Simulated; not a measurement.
Here is the system:

GaSb:
```cif
data_GaSb
_chemical_formula_sum 'Sb1 Ga1'
_space_group_name_H-M_alt 'P 1'
_space_group_IT_number 1
_cell_length_a 4.39382
_cell_length_b 4.39382
_cell_length_c 4.39382
_cell_angle_alpha 60.000
_cell_angle_beta 60.000
_cell_angle_gamma 60.000
loop_
_space_group_symop_operation_xyz
  'x, y, z'
loop_
_atom_site_label
_atom_site_type_symbol
_atom_site_fract_x
_atom_site_fract_y
_atom_site_fract_z
_atom_site_occupancy
Sb1 Sb 0.75000 0.75000 0.75000 1
Ga1 Ga 0.00000 0.00000 0.00000 1
```

This is the PBE-relaxed structure.

Question: All from PBE (plane waves, PAW), unless another level is named. Estimate the electronic character.

Answer: no gap, with almost no states at the Fermi level (zero-gap or semimetallic).

Question: What about the HSE06 gap on the PBE cell?

Answer: 0.45 eV (a hybrid on a coarse mesh can open a false gap in a semimetal).

Question: What about the formation energy from the elements (no fitted shifts)?

Answer: -0.17 eV/atom.

Question: And the gap with spin–orbit coupling?

Answer: none (metallic).

Space group F-43m (zinc blende). The cell was relaxed with PBE under the symmetry of its start; phonons on a q-mesh show no instability. The measured gap is 0.84 eV (E0, Γ; static lattice; as given in arXiv:2302.06325), which this level misses. The references are the lowest solids computed at this level, not always the standard phases. Spin–orbit coupling is left out wherever it is not named.

Potentials: the later of the program's two PAW sets.
